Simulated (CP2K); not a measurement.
# H2O2 (hydrogen peroxide) at GFN2-xTB

What is the energy change on altering one bond length of H2O2 (hydrogen peroxide) at GFN2-xTB? 

Program for the calculation: CP2K 2026.2.

4 further runs of the same task are left out: 3 that didn't finish, 1 set aside as unsound or not needed.

**What is known from experiment.**

Hydrogen peroxide is a twisted chain in which a single O–O bond joins two hydroxyl groups turned out of a common plane. In the gas the O–O bond is 1.4518 ± 0.0006 Å long and the O–H bond 0.962 ± 0.001 Å, with an H–O–O angle of 100.0 ± 0.1° and a dihedral angle of 113.7 ± 0.2° [2]. These are equilibrium parameters, fitted to the rotational constants of HOOH, HOOD and DOOD after coupled-cluster corrections for vibration [2]. They can be compared directly with a computed minimum, though they are not wholly independent of theory.

The measured rotational constants describe the vibrating molecule. For the ground state of HOOH, A, B and C are 301730.35, 26168.41 and 25158.11 MHz, and for DOOD 165084.51, 23328.73 and 22018.50 MHz, all quoted from earlier work [2]. Vibrational averaging places them below the constants of the static equilibrium structure, so a calculation at the minimum should give larger ones.

The two hydroxyl groups can also tunnel through the trans barrier between mirror-image forms, which splits the ground state. In HOOD, studied by submillimetre and far-infrared spectroscopy in a flowing gas of mixed isotopologues at room temperature, the splitting is 173461.54 ± 0.02 MHz [2], or roughly 6 cm⁻¹. The fit includes interaction between the two sublevels and gives each its own constants: A, B and C are 212836.71, 24848.38 and 23397.99 MHz in the lower, and 212665.34, 24812.97 and 23447.92 MHz in the upper, with fit uncertainties below 0.1 MHz [2]. A static calculation has no such splitting; it appears only when the torsional motion is solved on the potential. It also depends strongly on isotope, and in HOOH is roughly twice as large.

The infrared bands belong to H₂O₂ in ices and are doubtful as frequencies of the free molecule. After electron-irradiated water ice had been warmed to 170 K and most of the water had sublimed, the residue showed the asymmetric bend at 1389 cm⁻¹, the symmetric bend at 1454 cm⁻¹ and their combination at 2848 cm⁻¹ [3]. In the crystalline water ice at 12 K the combination band lay at 2851 ± 2 cm⁻¹ and was about 45 cm⁻¹ wide [3]. Hydrogen bonding stiffens the bends, the asymmetric one most, and so puts them well above their gas-phase positions. H₂¹⁸O₂, formed at 10 K in an ice grown from acetylene, ¹⁸O₂ and hydrogen atoms, absorbed at 832 and 1384 cm⁻¹ in reflection–absorption spectra [1]; the lower band is probably the O–O stretch.

Sources

[1] "Formation of complex molecules in translucent clouds: Acetaldehyde, vinyl alcohol, ketene, and ethanol via nonenergetic processing of C2H2 ice" (2020, arXiv:2002.06971)
[2] "Accidental Interaction in the Torsional Spectrum of Singly Deuterated Hydrogen Peroxide HOOD" (2021, arXiv:2105.09186)
[3] "Formation of Hydrogen, Oxygen, and Hydrogen Peroxide in Electron Irradiated Crystalline Water Ice" (2005, arXiv:astro-ph/0511548)

The runs below aren't set against these values.

## (1) The structure to begin with

The species is H2O2 (4 atoms), meant as a singlet with charge 0. As SMILES, `OO`. Geometry: relaxed at PBE0-D4/def2-TZVP.

Bond lengths: O1–O2 1.426 Å, O1–H3 0.965 Å, O2–H4 0.965 Å. Angles: O1–O2–H4 101.1°, O2–O1–H3 101.1°.

## (2) A single-point energy at GFN2-xTB

molecule.xyz

```xyz
4

O     -0.486800    -0.581100     0.030600
O      0.048300     0.728400     0.206900
H      0.186400    -1.117000     0.467400
H      0.252100     0.969800    -0.704900
```

qs.inp

```
&FORCE_EVAL
    METHOD Quickstep
    &DFT
        &QS
            METHOD XTB
            EPS_DEFAULT 1.0E-10
            &XTB
                GFN_TYPE TBLITE
                &TBLITE
                    METHOD GFN2
                &END TBLITE
                CHECK_ATOMIC_CHARGES F
            &END XTB
        &END QS
        &POISSON
            PERIODIC NONE
            POISSON_SOLVER ANALYTIC
        &END POISSON
        &SCF
            SCF_GUESS ATOMIC
            EPS_SCF 1.0E-06
            MAX_SCF 150
            ADDED_MOS 2
            &DIAGONALIZATION
                ALGORITHM STANDARD
            &END DIAGONALIZATION
            &MIXING
                METHOD DIRECT_P_MIXING
                ALPHA 0.4
            &END MIXING
            &SMEAR ON
                METHOD FERMI_DIRAC
                ELECTRONIC_TEMPERATURE [K] 300
            &END SMEAR
        &END SCF
        &PRINT
            &MOMENTS
                PERIODIC F
                REFERENCE COM
                MAX_MOMENT 1
            &END MOMENTS
            &MO ON
                ENERGIES T
                OCCUPATION_NUMBERS T
                NDIGITS 6
                &EACH
                    QS_SCF 0
                &END EACH
                ADD_LAST NUMERIC
            &END MO
            &HIRSHFELD OFF
            &END HIRSHFELD
        &END PRINT
    &END DFT
    # structure
    &SUBSYS
        # box in angstrom
        &CELL
            ABC 8.7 10.1 9.2
            PERIODIC NONE
        &END CELL
        &TOPOLOGY
            COORD_FILE_NAME molecule.xyz
            COORD_FILE_FORMAT XYZ
            &CENTER_COORDINATES
            &END CENTER_COORDINATES
        &END TOPOLOGY
    &END SUBSYS
&END FORCE_EVAL

&GLOBAL
    PROJECT_NAME qs
    RUN_TYPE ENERGY
    PRINT_LEVEL MEDIUM
&END GLOBAL
```

Command:

```
$ OMP_NUM_THREADS=1 cp2k.psmp qs.inp > qs.out
```

Standard output (excerpt; [...] marks lines left out):

```text
CP2K| version string:                                       CP2K version 2026.2
[...]
 GLOBAL| Method name                                                        CP2K
[...]
 GLOBAL| Run type                                                         ENERGY
[...]
                             - Atoms:                                          4
[...]
                             - Spherical basis functions:                     10
[...]
 Number of electrons:                                                         14
[...]
  *** SCF run converged in     9 steps ***
[...]
  Fermi energy:                                                -0.18955745009545
[...]
 TB_DIPOLE| Moment [Debye]          1.35187225      -0.45393261      -0.73220898
 TB_DIPOLE| Derivative [a.u.]       0.00000000       0.00000000       0.00000000
[...]
 ENERGY| Total FORCE_EVAL ( QS ) energy [hartree]             -9.052208078406720
[...]
```

It took 0.2 s on 1 thread of Arm Neoverse V2, shared host.

## (3) The distorted shape

molecule.xyz

```xyz
4

O     -1.025388    -0.152357    -0.318858
O     -0.490288     1.157143    -0.142558
H      0.186400    -1.117000     0.467400
H     -0.286488     1.398543    -1.054358
```

qs.inp, as its differences from that of step 2:

```diff
@@ -1 +1,7 @@
+&GLOBAL
+    PROJECT_NAME qs
+    RUN_TYPE ENERGY
+    PRINT_LEVEL MEDIUM
+&END GLOBAL
+
 &FORCE_EVAL
@@ -14,2 +20,3 @@
         &END QS
+        ! cluster boundary conditions
         &POISSON
@@ -35,2 +42,3 @@
         &END SCF
+        ! extra output
         &PRINT
@@ -54,7 +62,5 @@
     &END DFT
-    # structure
     &SUBSYS
-        # box in angstrom
         &CELL
-            ABC 8.7 10.1 9.2
+            ABC 9.2 10.5 9.5
             PERIODIC NONE
@@ -69,7 +75 @@
 &END FORCE_EVAL
-
-&GLOBAL
-    PROJECT_NAME qs
-    RUN_TYPE ENERGY
-    PRINT_LEVEL MEDIUM
-&END GLOBAL
```

Command:

```
$ OMP_NUM_THREADS=1 cp2k.psmp qs.inp > qs.out
```

Standard output (excerpt; [...] marks lines left out):

```text
CP2K| version string:                                       CP2K version 2026.2
[...]
 GLOBAL| Method name                                                        CP2K
[...]
 GLOBAL| Run type                                                         ENERGY
[...]
                             - Atoms:                                          4
[...]
                             - Spherical basis functions:                     10
[...]
 Number of electrons:                                                         14
[...]
  *** SCF run converged in    14 steps ***
[...]
  Fermi energy:                                                -0.38451336705042
[...]
 TB_DIPOLE| Moment [Debye]          1.80489873      -0.58941291      -0.45392848
 TB_DIPOLE| Derivative [a.u.]       0.00000000       0.00000000       0.00000000
[...]
 ENERGY| Total FORCE_EVAL ( QS ) energy [hartree]             -8.938796057920955
[...]
```

Wall time 0.2 s (1 thread of Arm Neoverse V2, shared host).

## (4) What came out

Level: GFN2-xTB.

| quantity | value |
| --- | --- |
| first shape: total energy | -9.05221 Eh |
| first shape: dipole moment (from atomic charges alone) | 1.60 D |
| first shape: HOMO energy | -12.26 eV |
| first shape: LUMO energy | -4.24 eV |
| first shape: HOMO–LUMO gap | 8.02 eV |
| first shape: dispersion energy | -1.23 kJ/mol |
| distorted shape: total energy | -8.93880 Eh |
| distorted shape: dipole moment (from atomic charges alone) | 1.95 D |
| distorted shape: HOMO energy | -11.90 eV |
| distorted shape: LUMO energy | -9.55 eV |
| distorted shape: HOMO–LUMO gap | 2.35 eV |
| distorted shape: dispersion energy | -1.43 kJ/mol |
| energy change with the O1–H3 bond stretched from 0.965 to 1.737 Å | 3.086 eV |

In words: One bond (distorted shape) is far stretched, which a spin-restricted single reference describes badly. With the O1–H3 bond stretched from 0.965 to 1.737 Å the energy rises by 3.09 eV (298 kJ/mol). The first shape isn't relaxed at this level, so the change isn't measured from a minimum. A restricted reference can't describe the breaking bond well at this length. The dipole (first shape) comes from point charges on the atoms alone, without atomic dipoles, so it is partial. The dipole (distorted shape) comes from point charges on the atoms alone, without atomic dipoles, so it is partial.
